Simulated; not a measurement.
**BH₂ (doublet): one geometry, many settings**

What do other methods and options give for BH₂ (doublet) at this geometry, and how long do they take?

Computed with an electronic-structure code, Gaussian basis. Level: the settings change from run to run.

35 further runs of the same task are left out: 17 that didn't finish, 18 set aside as unsound or not needed.

**1. What is computed**

The geometry is a PBE0/def2-TZVP stationary point (not a proven minimum).

3 atoms, charge 0, spin multiplicity 2.

Atoms are counted from 1 here; the program's logs count them from 0.

Bond lengths: B1–H2 1.191 Å, B1–H3 1.191 Å. Angles: H2–B1–H3 129.4°.

**2. BCCD(T) on UHF/cc-pVDZ**

in.yaml

```yaml
crystal:
  periodic: [false, false, false]
  atoms:
    - {symbol: B, position_ang: [0.000000, -0.080006, 0.000000]}
    - {symbol: H, position_ang: [0.000000, 0.429067, -1.077008]}
    - {symbol: H, position_ang: [0.000000, 0.429067, 1.077008]}
basis:
  gaussian: {orbitals: cc-pVDZ}
magnetization: {spin_polarized: true, initial_magnetization: 1}
correlation: {method: bccd_t, electrons: outside_noble_gas}
```

Started as:

```bash
$ dft run in.yaml --threads 1 --pin off --events-out ev --progress --plain --max-ram 2393MiB
```

Output:

```text
Functional definition: HF
  name "HF"
  cite "Fock, Z. Phys. 61, 126 (1930) doi:10.1007/BF01340294"
  parent pbe
  exchange = exact_x
  correlation = 0
219 factors; integrals over basis functions are off by at most 1.2e-3 eV
mean field evaluation 1: about -700.0975 eV, gradient 7.3e0 eV
mean field evaluation 2: about -700.0975 eV, gradient 7.3e0 eV
mean field evaluation 4: about -700.7640 eV, gradient 6.6e-1 eV
mean field evaluation 8: about -700.7737 eV, gradient 3.3e-3 eV
mean field evaluation 16: about -700.7739 eV, gradient 2.1e-2 eV
mean field evaluation 32: about -700.7737 eV, gradient 4.4e-6 eV
mean field -700.77372520 eV, -25.7529593995 hartree, gradient 4.4e-6 eV, S^2 0.753159; 4 other end points of the search recorded, 0 dependent functions left out
determinant -700.77372520 eV, -25.7529593995 hartree, with singles and doubles -703.11930482 eV, -25.8391578608 hartree
determinant -699.45385802 eV, -25.7044551755 hartree, with singles and doubles -701.91300050 eV, -25.7948269945 hartree
1 core orbitals not correlated: weight in the atoms' cores, before any rotation towards them, 1.000 or more for the frozen orbitals, at most 0.000 for the correlated occupied ones
reference -700.77372520 eV, -25.7529593995 hartree; 3, 2 occupied and 20, 21 virtual orbitals, 219 factors
second order -1.80622927 eV of doubles, -0.00000000 eV of singles
cycle   1  -2.34520372 eV  change    3.8e-4 eV  update   9.3e-4
cycle   2  -2.34498503 eV  change    2.2e-4 eV  update   2.6e-4
cycle   3  -2.34498186 eV  change    3.2e-6 eV  update   1.1e-4
cycle   4  -2.34502018 eV  change   -3.8e-5 eV  update   3.0e-5
cycle   5  -2.34502327 eV  change   -3.1e-6 eV  update   6.8e-6
cycle   6  -2.34502534 eV  change   -2.1e-6 eV  update   2.0e-6
perturbative correction -0.03228465 eV, -0.0011864391 hartree
Total energy: -703.15103519 eV, -25.8403239304 hartree
```

Wall time 0.39 s (1 thread of Arm Neoverse V2, shared host).

From the report: ⟨S²⟩ of the determinant 0.753 (pure doublet: 0.75); correlation -2.3773 eV; largest double amplitude 0.05.

**3. CASSCF(3,3)/aug-cc-pVDZ**

in.yaml

```yaml
crystal:
  periodic: [false, false, false]
  atoms:
    - {symbol: B, position_ang: [0.000000, -0.080006, 0.000000]}
    - {symbol: H, position_ang: [0.000000, 0.429067, -1.077008]}
    - {symbol: H, position_ang: [0.000000, 0.429067, 1.077008]}
basis:
  gaussian: {orbitals: aug-cc-pVDZ}
magnetization: {spin_polarized: false, initial_magnetization: 1}
correlation: {active_space: {window: {electrons: 3, orbitals: 3}}}
```

The command is unchanged.

Output:

```text
Functional definition: HF
  name "HF"
  cite "Fock, Z. Phys. 61, 126 (1930) doi:10.1007/BF01340294"
  parent pbe
  exchange = exact_x
  correlation = 0
396 factors; integrals over basis functions are off by at most 8.0e-4 eV
mean field evaluation 1: about -700.0590 eV, gradient 8.5e0 eV
mean field evaluation 2: about -700.0581 eV, gradient 8.5e0 eV
mean field evaluation 4: about -700.7514 eV, gradient 5.1e-1 eV
mean field evaluation 8: about -700.7571 eV, gradient 1.4e-3 eV
mean field evaluation 16: about -699.3541 eV, gradient 2.1e-5 eV
mean field evaluation 32: about -699.3391 eV, gradient 1.7e0 eV
mean field -700.75708564 eV, -25.7523479071 hartree, gradient 1.1e-6 eV, S^2 0.750000; 5 other end points of the search recorded, 0 dependent functions left out
reference -700.75708564 eV, -25.7523479071 hartree; 4, 3 occupied and 37, 38 virtual orbitals, 396 factors
state -701.12367116 eV, -25.7658196763 hartree
Total energy: -701.12367116 eV, -25.7658196763 hartree
```

Run time: 0.6 s. Hardware: 1 thread of Arm Neoverse V2, shared host.

From the report: 9 determinants; active occupations 1.98, 1.00, 0.02.

**4. BCCD(T) on UHF/6-31G**

in.yaml

```yaml
crystal:
  periodic: [false, false, false]
  atoms:
    - {symbol: B, position_ang: [0.000000, -0.080006, 0.000000]}
    - {symbol: H, position_ang: [0.000000, 0.429067, -1.077008]}
    - {symbol: H, position_ang: [0.000000, 0.429067, 1.077008]}
basis:
  gaussian: {orbitals: 6-31G, fitting: {mean_field: def2-universal-jkfit}}
magnetization: {spin_polarized: true, initial_magnetization: 1}
correlation: {method: bccd_t, electrons: outside_noble_gas}
accuracy: high
```

Same command.

Output, shortened:

```text
Functional definition: HF
  name "HF"
  cite "Fock, Z. Phys. 61, 126 (1930) doi:10.1007/BF01340294"
  parent pbe
[...]
111 factors; integrals over basis functions are off by at most 5.1e-2 eV
[...]
mean field -700.39397112 eV, -25.7390036945 hartree, gradient 5.4e-8 eV, S^2 0.752229; 3 other end points of the search recorded, 0 dependent functions left out
determinant -700.39397112 eV, -25.7390036945 hartree, with singles and doubles -701.83339890 eV, -25.7919016899 hartree
determinant -699.09401334 eV, -25.6912311273 hartree, with singles and doubles -700.66072026 eV, -25.7488065446 hartree
1 core orbitals not correlated: weight in the atoms' cores, before any rotation towards them, 1.000 or more for the frozen orbitals, at most 0.000 for the correlated occupied ones
reference -700.39397112 eV, -25.7390036945 hartree; 3, 2 occupied and 9, 10 virtual orbitals, 111 factors
second order -1.05237267 eV of doubles, -0.00000000 eV of singles
cycle   1  -1.43954601 eV  change   -1.2e-4 eV  update   9.5e-4
[...]
cycle  15  -1.43948494 eV  change   9.6e-11 eV  update  2.1e-10
perturbative correction -0.01606846 eV, -0.0005905051 hartree
Total energy: -701.84952452 eV, -25.7924942953 hartree
```

It took 0.3 s on 1 thread of Arm Neoverse V2, shared host.

From the report: ⟨S²⟩ of the determinant 0.752 (pure doublet: 0.75); correlation -1.4556 eV; largest double amplitude 0.06.

**5. CASSCF(3,4)/aug-cc-pVDZ**

in.yaml

```yaml
crystal:
  periodic: [false, false, false]
  atoms:
    - {symbol: B, position_ang: [0.000000, -0.080006, 0.000000]}
    - {symbol: H, position_ang: [0.000000, 0.429067, -1.077008]}
    - {symbol: H, position_ang: [0.000000, 0.429067, 1.077008]}
basis:
  gaussian: {orbitals: aug-cc-pVDZ}
magnetization: {spin_polarized: false, initial_magnetization: 1}
correlation: {active_space: {window: {electrons: 3, orbitals: 4}}}
output: {forces: true}
```

The command is unchanged.

Output, shortened:

```text
Functional definition: HF
  name "HF"
  cite "Fock, Z. Phys. 61, 126 (1930) doi:10.1007/BF01340294"
  parent pbe
[...]
396 factors; integrals over basis functions are off by at most 8.0e-4 eV
[...]
mean field -700.75708564 eV, -25.7523479071 hartree, gradient 1.1e-6 eV, S^2 0.750000; 5 other end points of the search recorded, 0 dependent functions left out
reference -700.75708564 eV, -25.7523479071 hartree; 4, 3 occupied and 37, 38 virtual orbitals, 396 factors
state -701.31309908 eV, -25.7727810241 hartree
[...]
WARN: the results are in doubt because the forces break the atoms' symmetry
Total energy: -701.31309908 eV, -25.7727810241 hartree
Atom 0 at     0.000000    -0.080006     0.000000 Å, force     0.000000    -0.309638     0.346655 eV/Å
Atom 1 at     0.000000     0.429067    -1.077008 Å, force    -0.000000     0.236746    -0.348424 eV/Å
Atom 2 at     0.000000     0.429067     1.077008 Å, force    -0.000000     0.072892     0.001769 eV/Å
Dipole moment:    -0.000000     0.103274    -0.010168 e Å
In doubt: the forces break the atoms' symmetry
```

Run time: 0.87 s. Hardware: 1 thread of Arm Neoverse V2, shared host.

From the report: 24 determinants; active occupations 1.97, 1.00, 0.02, 0.01. The program marks this result as in doubt; its last lines say why.

**6. CCSDT(Q) on ROHF/6-31G**

Edit in.yaml of step 5 so:

```diff
@@ -7,5 +7,5 @@
 basis:
-  gaussian: {orbitals: aug-cc-pVDZ}
+  gaussian: {orbitals: 6-31G}
 magnetization: {spin_polarized: false, initial_magnetization: 1}
-correlation: {active_space: {window: {electrons: 3, orbitals: 4}}}
+correlation: {method: ccsdt_q, electrons: outside_noble_gas, diis_vectors: 2}
 output: {forces: true}
```

Launched as before.

Output, shortened:

```text
Functional definition: HF
  name "HF"
  cite "Fock, Z. Phys. 61, 126 (1930) doi:10.1007/BF01340294"
  parent pbe
[...]
287 factors; integrals over basis functions are off by at most 8.5e-8 eV
[...]
mean field -700.37984173 eV, -25.7384844490 hartree, gradient 2.5e-6 eV, S^2 0.750000; 3 other end points of the search recorded, 0 dependent functions left out
determinant -700.37984173 eV, -25.7384844490 hartree, with singles and doubles -701.83367463 eV, -25.7919118227 hartree
determinant -698.99325161 eV, -25.6875282019 hartree, with singles and doubles -700.66087409 eV, -25.7488121976 hartree
1 core orbitals not correlated: weight in the atoms' cores, before any rotation towards them, 1.000 or more for the frozen orbitals, at most 0.000 for the correlated occupied ones
reference -700.37984173 eV, -25.7384844490 hartree; 3, 2 occupied and 9, 10 virtual orbitals, 287 factors
second order -1.05686134 eV of doubles, -0.00700368 eV of singles
cycle   1  -1.33113774 eV  change   -2.7e-1 eV  update   3.9e-2
[...]
cycle  12  -1.47690961 eV  change   -9.4e-8 eV  update   4.0e-7
perturbative correction -0.00027507 eV, -0.0000101086 hartree
[...]
Total energy: -701.85702640 eV, -25.7927699846 hartree
Atom 0 at     0.000000    -0.080006     0.000000 Å, force     0.000000    -0.341572    -0.000000 eV/Å
Atom 1 at     0.000000     0.429067    -1.077008 Å, force    -0.000000     0.170786    -0.251582 eV/Å
Atom 2 at     0.000000     0.429067     1.077008 Å, force     0.000000     0.170786     0.251582 eV/Å
Dipole moment:    -0.000000     0.062539    -0.000000 e Å
```

It took 2.5 s on 1 thread of Arm Neoverse V2, shared host.

From the report: correlation -1.4772 eV; T1 0.009; largest double amplitude 0.06.

**7. CCSD(T) on ROHF/6-31++G****

in.yaml

```yaml
crystal:
  periodic: [false, false, false]
  atoms:
    - {symbol: B, position_ang: [0.000000, -0.080006, 0.000000]}
    - {symbol: H, position_ang: [0.000000, 0.429067, -1.077008]}
    - {symbol: H, position_ang: [0.000000, 0.429067, 1.077008]}
basis:
  gaussian: {orbitals: "6-31++G**"}
magnetization: {spin_polarized: false, initial_magnetization: 1}
correlation: {method: ccsd_t, electrons: outside_noble_gas}
accuracy: high
scf: {omitted_lower_state_checks: [cluster_reference]}
```

Same command.

Output, shortened:

```text
Functional definition: HF
  name "HF"
  cite "Fock, Z. Phys. 61, 126 (1930) doi:10.1007/BF01340294"
  parent pbe
[...]
568 factors; integrals over basis functions are off by at most 2.8e-9 eV
[...]
mean field -700.75990569 eV, -25.7524515419 hartree, gradient 2.0e-8 eV, S^2 0.750000; 2 other end points of the search recorded, 0 dependent functions left out
1 core orbitals not correlated: weight in the atoms' cores, before any rotation towards them, 1.000 or more for the frozen orbitals, at most 0.000 for the correlated occupied ones
reference -700.75990569 eV, -25.7524515419 hartree; 3, 2 occupied and 27, 28 virtual orbitals, 568 factors
second order -1.84695581 eV of doubles, -0.01977561 eV of singles
cycle   1  -2.21412482 eV  change   -3.5e-1 eV  update   3.9e-2
[...]
cycle  19  -2.34132312 eV  change   1.7e-10 eV  update  5.8e-10
perturbative correction -0.03396892 eV, -0.0012483349 hartree
Total energy: -703.13519773 eV, -25.8397419144 hartree
Checks for a lower state left out: cluster_reference
```

Run time: 0.42 s. Hardware: 1 thread of Arm Neoverse V2, shared host.

From the report: correlation -2.3753 eV; T1 0.012; largest double amplitude 0.04.

**8. MP2 on UHF/aug-cc-pVDZ**

in.yaml

```yaml
crystal:
  periodic: [false, false, false]
  atoms:
    - {symbol: B, position_ang: [0.000000, -0.080006, 0.000000]}
    - {symbol: H, position_ang: [0.000000, 0.429067, -1.077008]}
    - {symbol: H, position_ang: [0.000000, 0.429067, 1.077008]}
basis:
  gaussian: {orbitals: aug-cc-pVDZ}
magnetization: {spin_polarized: true, initial_magnetization: 1}
correlation: {method: mp2, electrons: outside_noble_gas}
output: {forces: true}
```

The command is unchanged.

Output, shortened:

```text
Functional definition: HF
  name "HF"
  cite "Fock, Z. Phys. 61, 126 (1930) doi:10.1007/BF01340294"
  parent pbe
[...]
396 factors; integrals over basis functions are off by at most 8.0e-4 eV
[...]
mean field -700.79394437 eV, -25.7537024404 hartree, gradient 1.9e-6 eV, S^2 0.753717; 5 other end points of the search recorded, 0 dependent functions left out
1 core orbitals not correlated: weight in the atoms' cores, before any rotation towards them, 1.000 or more for the frozen orbitals, at most 0.000 for the correlated occupied ones
reference -700.79394437 eV, -25.7537024404 hartree; 3, 2 occupied and 37, 38 virtual orbitals, 396 factors
second order -1.87031244 eV of doubles, -0.00000000 eV of singles
[...]
Total energy: -702.66425680 eV, -25.8224351546 hartree
Atom 0 at     0.000000    -0.080006     0.000000 Å, force     0.000000    -0.224534     0.000000 eV/Å
Atom 1 at     0.000000     0.429067    -1.077008 Å, force    -0.000000     0.112267    -0.146222 eV/Å
Atom 2 at     0.000000     0.429067     1.077008 Å, force    -0.000000     0.112267     0.146222 eV/Å
Dipole moment:    -0.000000     0.099346     0.000000 e Å
```

Wall time 0.27 s (1 thread of Arm Neoverse V2, shared host).

From the report: ⟨S²⟩ of the determinant 0.754 (pure doublet: 0.75).

**9. CCSD/aug-cc-pVDZ**

Edit in.yaml of step 8 so:

```diff
@@ -9,3 +9,3 @@
 magnetization: {spin_polarized: true, initial_magnetization: 1}
-correlation: {method: mp2, electrons: outside_noble_gas}
-output: {forces: true}
+hamiltonian: {xc: {name: r2SCAN}}
+correlation: {method: ccsd, electrons: outside_noble_gas}
```

Same command.

Output, shortened:

```text
Functional definition: r2SCAN
  name "r2SCAN"
  cite "Furness, Kaplan, Ning, Perdew & Sun, J. Phys. Chem. Lett. 11, 8208 (2020) doi:10.1021/acs.jpclett.0c02405"
  cite "Furness, Kaplan, Ning, Perdew & Sun, J. Phys. Chem. Lett. 11, 9248 (2020) doi:10.1021/acs.jpclett.0c03077"
  parent r2scan
[...]
396 factors; integrals over basis functions are off by at most 8.0e-4 eV
[...]
mean field -705.01955936 eV, -25.9089909272 hartree, gradient 1.1e-6 eV, S^2 0.753225; 2 other end points of the search recorded, 0 dependent functions left out
1 core orbitals not correlated: weight in the atoms' cores, before any rotation towards them, 1.000 or more for the frozen orbitals, at most 0.000 for the correlated occupied ones
reference -700.71834794 eV, -25.7509243230 hartree; 3, 2 occupied and 37, 38 virtual orbitals, 396 factors
second order -1.90920102 eV of doubles, -0.04536583 eV of singles
cycle   1  -2.34119120 eV  change   -3.9e-1 eV  update   4.1e-2
[...]
cycle   9  -2.47892263 eV  change    3.9e-6 eV  update   4.3e-6
Total energy: -703.19727057 eV, -25.8420230492 hartree
```

Wall time 1.3 s (1 thread of Arm Neoverse V2, shared host).

From the report: ⟨S²⟩ of the determinant 0.753 (pure doublet: 0.75); correlation -2.4789 eV; T1 0.011; largest double amplitude 0.03. The orbitals are Kohn-Sham ones, so correlation energy and T1 don't compare with those on Hartree-Fock orbitals.

**10. CCSDTQ on UHF/6-31G**

Edit in.yaml of step 9 so:

```diff
@@ -7,5 +7,4 @@
 basis:
-  gaussian: {orbitals: aug-cc-pVDZ}
+  gaussian: {orbitals: 6-31G}
 magnetization: {spin_polarized: true, initial_magnetization: 1}
-hamiltonian: {xc: {name: r2SCAN}}
-correlation: {method: ccsd, electrons: outside_noble_gas}
+correlation: {method: ccsdtq, electrons: valence}
```

Launched as before.

Output, shortened:

```text
Functional definition: HF
  name "HF"
  cite "Fock, Z. Phys. 61, 126 (1930) doi:10.1007/BF01340294"
  parent pbe
[...]
287 factors; integrals over basis functions are off by at most 8.5e-8 eV
[...]
mean field -700.39389427 eV, -25.7390008705 hartree, gradient 2.1e-6 eV, S^2 0.752229; 2 other end points of the search recorded, 0 dependent functions left out
determinant -700.39389427 eV, -25.7390008705 hartree, with singles and doubles -701.83354593 eV, -25.7919070929 hartree
determinant -699.09395234 eV, -25.6912288855 hartree, with singles and doubles -700.66078480 eV, -25.7488089164 hartree
1 core orbitals not correlated: weight in the atoms' cores, before any rotation towards them, 1.000 or more for the frozen orbitals, at most 0.000 for the correlated occupied ones
reference -700.39389427 eV, -25.7390008705 hartree; 3, 2 occupied and 9, 10 virtual orbitals, 287 factors
second order -1.05376513 eV of doubles, -0.00000000 eV of singles
cycle   1  -1.31749188 eV  change   -2.6e-1 eV  update   3.9e-2
[...]
cycle  11  -1.46325961 eV  change    2.6e-7 eV  update   5.6e-7
Total energy: -701.85715388 eV, -25.7927746694 hartree
```

It took 3.2 s on 1 thread of Arm Neoverse V2, shared host.

From the report: ⟨S²⟩ of the determinant 0.752 (pure doublet: 0.75); correlation -1.4633 eV; T1 0.005; largest double amplitude 0.06.

**11. All runs side by side**

Where basis and cores are those of an earlier FCI/aug-cc-pVDZ run (-703.2604 eV), and the state is the same kind, the miss against it is given. † marks a result that the program doubts.

```csv
level,correlated,functions,energy (eV),from FCI (meV),time
BCCD(T) on UHF/cc-pVDZ,outside noble gas,24,-703.1510,,0.39 s
"CASSCF(3,3)/aug-cc-pVDZ",,41,-701.1237,2136.7,0.6 s
BCCD(T) on UHF/6-31G,outside noble gas,13,-701.8495,,0.3 s
"CASSCF(3,4)/aug-cc-pVDZ †",,41,-701.3131,1947.3,0.87 s
CCSDT(Q) on ROHF/6-31G,outside noble gas,13,-701.8570,,2.5 s
CCSD(T) on ROHF/6-31++G**,outside noble gas,31,-703.1352,,0.42 s
MP2 on UHF/aug-cc-pVDZ,outside noble gas,41,-702.6643,596.1,0.27 s
CCSD/aug-cc-pVDZ (on r2SCAN orbitals),outside noble gas,41,-703.1973,63.1,1.3 s
CCSDTQ on UHF/6-31G,valence,13,-701.8572,,3.2 s
```

**12. What came out**

| quantity | value |
| --- | --- |
| runs | 9 |
| quickest | MP2 on UHF/aug-cc-pVDZ, 0.27 s |
| slowest | CCSDTQ on UHF/6-31G, 3.2 s |

**Reading.** Total energies in different bases, with other cores or another treatment of relativity can't be set against each other. CCSDTQ on UHF/6-31G took 12 times as long as MP2 on UHF/aug-cc-pVDZ; the jobs differ in more than the method. Among the correlated runs with a miss given, it spans +63 to +596 meV. Hartree-Fock, CASSCF and CASCI lack dynamic correlation by design. Cores frozen from Kohn-Sham orbitals shift the total energy.
